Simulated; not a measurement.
For fcc Ir, PBEsol (PAW) gives:

```
Property             Result
------------------  -------
lattice constant a  3.830 Å
bulk modulus B0     386 GPa
```

Task: What does r²SCAN+SOC (plane waves, PAW) give for the same quantities?

Result: 
- lattice constant a: 3.846 Å (rises by 0.4 %)
- bulk modulus: 371 GPa (decreases by 3.9 %)

For comparison: lattice constant a 3.831 Å (measured, static lattice: zero-point anharmonic expansion removed; as tabulated in Mejia-Rodriguez and Trickey (2018), arXiv:1807.09216); bulk modulus 365 GPa (measured, corrected for temperature and zero-point phonon effects; as tabulated in Levämäki et al. (2014), arXiv:1402.3671).

Changes are worked out from the printed values.

Unless a cell is named, each level is at its own relaxed cell (PBEsol 14.05, r²SCAN+SOC 14.22 Å³/atom).

Levels without +SOC leave out spin–orbit coupling, which shifts energies and cells of such heavy elements.

The program's density-functional and Hartree–Fock values are scalar-relativistic unless marked +SOC, with PAW data made under PBE.
